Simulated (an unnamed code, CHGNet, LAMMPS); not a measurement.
Ladder of methods for the lattice constant a of rutile GeO₂

Reference value: 4.397 Å (measured, temperature not stated, no zero-point or thermal correction; as tabulated in Saito and Ono (2011), arXiv:1008.4998).

| level (code) | value (Å) |
|---|---|
| ionic model lewis1985b (shell model, LAMMPS) | 4.236 |
| CHGNet 0.3.0 | 4.485 |
| LDA (unnamed code) | ? |
| PBE (unnamed code) | 4.487 |
| PBEsol-D3(BJ) (unnamed code) | ? |
| r²SCAN+rVV10 (unnamed code) | 4.397 |
| HSE06 (unnamed code) | 4.408 |

Q: Fill in the missing entries.

A: 
- LDA (unnamed code), value (Å): 4.379
- PBEsol-D3(BJ) (unnamed code), value (Å): 4.405

Differences against the reference: ionic model lewis1985b -3.66 %, CHGNet 0.3.0 +2.00 %, LDA -0.41 %, PBE +2.05 %, PBEsol-D3(BJ) +0.18 %, r²SCAN+rVV10 0.00 %, HSE06 +0.25 %.

The reference's temperature isn't stated, so close values are not ranked against it. Off by more than 1.25 %, or 1.75 % on the side where a correction would as a rule narrow the miss (bounds picked here): ionic model lewis1985b (-3.66 %), PBE (+2.05 %), CHGNet 0.3.0 (+2.00 %).

The measured value isn't corrected to a static lattice, so vibrations enter the comparison.  Cutoffs and k meshes differ between the levels. The unnamed code's density-functional and Hartree–Fock values are scalar-relativistic unless marked +SOC, with PAW data made under PBE.

Empirical potentials (ionic model lewis1985b) are fitted to chosen data: where that held the value shown, agreement is built in, and what lay outside the fit can be far off. Machine-learned potentials (CHGNet 0.3.0) are trained on DFT data: a solid inside that data is no test of them.

Differences are worked out from the printed values.
